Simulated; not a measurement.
According to r²SCAN (plane waves, PAW), Pd in the fcc (Cu type) structure (Fm-3m) relaxes to a = 3.915 Å. Pd has 12 nearest neighbours from 2.77 Å (cuboctahedral).

Electronic character: metallic (no gap). The magnetic state found is ferromagnetic, whereas real bulk Pd is paramagnetic, though close to ferromagnetic order.

The bulk modulus is 182 GPa. The relaxed-ion elastic constants in GPa are C11 = 224, C12 = 160, C44 = 79.6. The elastic constants imply a Debye temperature near 294 K.

Measured, for comparison: a (Å) 3.876 [static lattice; 0 K; as given in Daniel Mejia-Rodriguez, S. B. Trickey, Physical review. B. (2018), arXiv:1807.09216] against 3.915; B₀ (GPa) 195 [static lattice; 0 K; as given in Vázquez-Parga, Fernández-Martínez, Viñes, J. Chem. Theory Comput. (2023), doi:10.1021/acs.jctc.3c00612] against 182; C11 (GPa) 234 [0 K or low temperature; 0 K; as given in Cristiano Malica, Andrea Dal Corso, Journal of Physics Condensed Matter (2021), arXiv:2109.00459] against 224. The calculation is for a static lattice.

The r²SCAN relaxation kept the symmetry of its start. The final state is ferromagnetic, the only order run, not a proven ground state. The cell computed holds one magnetic atom, so no antiferromagnetic order was within reach. Other orbital occupations within this spin state were not tried. As this level gives no gap, shear constants depend on the k-mesh and smearing (Fermi–Dirac, 0.1 eV here). Scalar-relativistic: spin–orbit coupling is off unless named, which matters more the heavier the elements.

Potentials: the earlier of the program's two PAW sets. The files were generated under PBE; for other functionals the program regenerates the frozen cores, and for LDA and PBEsol the local potential too.
